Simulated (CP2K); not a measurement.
**CAM-B3LYP/pcseg-0 run of NOF (nitrosyl fluoride)**

We compute energy and forces of NOF (nitrosyl fluoride). 

The results are computed with CP2K 2026.2.

**Measured values to compare with.**

From NIST CCCBDB, for the gas: dipole moment 1.81 D.

The runs below are set against these values where they give the same quantity.

## 1. Starting point

NOF has 3 atoms, charge 0, and is taken as a singlet. As SMILES, `O=NF`. The shape is that of a PBE0-D4/def2-TZVP optimisation.

Bond lengths: O1–N2 1.127 Å, N2–F3 1.483 Å. Angles: O1–N2–F3 110.4°.

## 2. Energy and forces at CAM-B3LYP/pcseg-0

run.inp

```
&FORCE_EVAL
  METHOD Quickstep
  &DFT
    BASIS_SET_FILE_NAME ./pcseg_0.basis
    POTENTIAL_FILE_NAME POTENTIAL
    &QS
      METHOD GAPW
      EPS_DEFAULT 1.0E-10
    &END QS
    # real-space grids
    &MGRID
      CUTOFF 280
      REL_CUTOFF 50
      NGRIDS 4
    &END MGRID
    &POISSON
      PERIODIC NONE
      POISSON_SOLVER MULTIPOLE
    &END POISSON
    # self-consistent field
    &SCF
      SCF_GUESS ATOMIC
      EPS_SCF 1.0E-06
      MAX_SCF 150
      ADDED_MOS 3
      &DIAGONALIZATION
        ALGORITHM STANDARD
      &END DIAGONALIZATION
      &MIXING
        METHOD DIRECT_P_MIXING
        ALPHA 0.4
      &END MIXING
    &END SCF
    &XC
      &XC_FUNCTIONAL
        &HYB_GGA_XC_CAM_B3LYP
        &END HYB_GGA_XC_CAM_B3LYP
      &END XC_FUNCTIONAL
      # exact exchange
      &HF
        FRACTION 1.0
        &SCREENING
          EPS_SCHWARZ 1.0E-09
        &END SCREENING
        &INTERACTION_POTENTIAL
          POTENTIAL_TYPE MIX_CL
          SCALE_COULOMB 0.19
          SCALE_LONGRANGE 0.46
          OMEGA 0.33
        &END INTERACTION_POTENTIAL
        &MEMORY
          MAX_MEMORY 1750
        &END MEMORY
      &END HF
    &END XC
    # extra output
    &PRINT
      &MOMENTS
        PERIODIC F
        REFERENCE COM
        MAX_MOMENT 1
      &END MOMENTS
      &MO ON
        ENERGIES T
        OCCUPATION_NUMBERS T
        NDIGITS 6
        &EACH
          QS_SCF 0
        &END EACH
        ADD_LAST NUMERIC
      &END MO
      &HIRSHFELD OFF
      &END HIRSHFELD
    &END PRINT
  &END DFT
  &SUBSYS
    # vacuum box
    &CELL
      ABC 10.1 8.9 9.2
      PERIODIC NONE
    &END CELL
    &COORD
      SCALED T
      O    0.59334851   0.54075899   0.55648859
      N    0.52211881   0.45924101   0.50487663
      F    0.40665149   0.54037809   0.44351141
    &END COORD
    &KIND O
      BASIS_SET pcseg-0
      POTENTIAL ALL
    &END KIND
    &KIND N
      BASIS_SET pcseg-0
      POTENTIAL ALL
    &END KIND
    &KIND F
      BASIS_SET pcseg-0
      POTENTIAL ALL
    &END KIND
  &END SUBSYS
  &PRINT
    &FORCES ON
    &END FORCES
  &END PRINT
&END FORCE_EVAL
&GLOBAL
  PROJECT run
  RUN_TYPE ENERGY_FORCE
  PRINT_LEVEL MEDIUM
&END GLOBAL
```

On the command line:

```
OMP_NUM_THREADS=2 cp2k.psmp -i run.inp -o run.out
```

Output:

```text
CP2K| version string:                                       CP2K version 2026.2
[...]
 GLOBAL| Method name                                                        CP2K
[...]
 GLOBAL| Run type                                                   ENERGY_FORCE
[...]
 DFT| Spin restricted Kohn-Sham (RKS) calculation                            RKS
 DFT| Multiplicity                                                             1
[...]
 DFT| Charge                                                                   0
[...]
 FUNCTIONAL| HYB_GGA_XC_CAM_B3LYP:
[...]
 QS| Method:                                                                GAPW
[...]
 QS| Density cutoff [a.u.]:                                                140.0
[...]
 QS| Relative density cutoff [a.u.]:                                        25.0
[...]
                             - Atoms:                                          3
[...]
                             - Spherical basis functions:                     27
[...]
 Number of electrons:                                                         24
[...]
     1 P_Mix/Diag. 0.40E+00    0.8     0.33010869      -229.4442869696 -2.29E+02
[...]
    17 DIIS/Diag.  0.13E-05    0.3     0.00000060      -228.9521848343 -2.22E-12
  *** SCF run converged in    17 steps ***
[...]
  Overlap energy of the core charge distribution:               0.00000058888649
  Self energy of the core charge distribution:               -225.27308665585130
  Core Hamiltonian energy:                                    -18.22084259779731
  Hartree energy:                                              37.74454346346126
  Exchange-correlation energy:                                 -6.66063919220533
  Hartree-Fock Exchange energy:                                -6.59408497225426
[...]
                     Mulliken Population Analysis
 #  Atom  Element  Kind  Atomic population                           Net charge
       1     O        1          8.172194                             -0.172194
       2     N        2          6.574456                              0.425544
       3     F        3          9.253350                             -0.253350
 # Total charge                             24.000000                  0.000000
[...]
  Dipole moment [Debye]
    X=  0.8391912E+00 Y= -0.3393336E+00 Z=  0.4262616E+00  Total=      1.0005439
  Decoupling Energy:                                               0.0000633665
 ENERGY| Total FORCE_EVAL ( QS ) energy [hartree]           -228.952184834344791
 FORCES| Atomic forces [hartree/bohr]
 FORCES|   Atom     x               y               z               |f|
 FORCES|      1  6.30671714E-02  5.97229067E-02  4.12406473E-02   9.61513634E-02
 FORCES|      2 -3.41628789E-02 -7.52158739E-02 -2.69705776E-02   8.69019105E-02
 FORCES|      3 -2.89066945E-02  1.54508165E-02 -1.43011610E-02   3.57609832E-02
 FORCES| Sum    -2.40203742E-06 -4.21507082E-05 -3.10913120E-05
 FORCES| Total atomic force                                       5.24320671E-05
[...]
```

Wall time 6.3 s (2 threads of Arm Neoverse V2, shared host); peak memory 0.66 GiB.

## 3. What came out

At CAM-B3LYP/pcseg-0:

```
                quantity          value
            total energy  -228.95218 Eh
           dipole moment         1.00 D
             HOMO energy      -10.99 eV
             LUMO energy       -2.11 eV
           HOMO–LUMO gap        8.88 eV
largest force on an atom     4.944 eV/Å
```

**Reading.** Mulliken charges run from -0.25 on F3 to +0.43 on N2; they depend strongly on the basis. The largest force is 4.94 eV/Å: the shape isn't a stationary point for this species at this level. The measured dipole moment is 1.81 D (NIST CCCBDB); the computed value is 0.81 D (45 %) too low.
